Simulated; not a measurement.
**Question.** BeTe (zinc blende, F-43m) is relaxed with r²SCAN in a plane-wave PAW code. What lattice parameters of the conventional cell result?

**Answer.** a = 5.657 Å.

**Question.** Is it a metal or does it have a gap at this level?

**Answer.** A gap of 2.38 eV, indirect.

Measured, for comparison: gap (eV) 2.80 [temperature not stated; as given in arXiv:1807.05623] against 2.38 (2.09 with spin–orbit coupling); HSE06 2.69; a (Å) 5.626 [temperature not stated; as given in Fabio Bernardini, Maria Peressi, Vincenzo Fiorentini, Physical review. B, Condensed matter (2000), arXiv:cond-mat/0007180] against 5.657. The calculation is for a static lattice.

The cell was relaxed with r²SCAN under the symmetry of its start. Scalar-relativistic: spin–orbit coupling is off unless named, which matters more the heavier the elements.

Potentials: the earlier of the program's two PAW sets. The files were generated under PBE; for other functionals the program regenerates the frozen cores, and for LDA and PBEsol the local potential too.
